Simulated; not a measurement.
For fcc Ni, r²SCAN+rVV10 (plane waves, PAW) gives:

| Property | Result |
|---|---|
| equilibrium lattice constant a | 3.467 Å |
| magnetic moment | 0.73 μB |

Problem. What does r²SCAN0 (PAW) give for the same quantities?

Solution. 
- lattice constant a: 3.496 Å (rises by 0.8 %)
- magnetic moment: 1.00 μB (rises by 0.27 μB)

For comparison: lattice constant a 3.508 Å (measured, static lattice: zero-point anharmonic expansion removed; as tabulated in Mejia-Rodriguez and Trickey (2018), arXiv:1807.09216).

Changes are worked out from the printed values.

Unless a cell is named, each level is at its own relaxed cell (r²SCAN+rVV10 10.41, r²SCAN0 10.68 Å³/atom).

Spin-polarised runs: r²SCAN+rVV10 (parallel moments), r²SCAN0 (parallel moments).

The program's density-functional and Hartree–Fock values are scalar-relativistic unless marked +SOC, with PAW data made under PBE.

The program is a code for electronic structure.
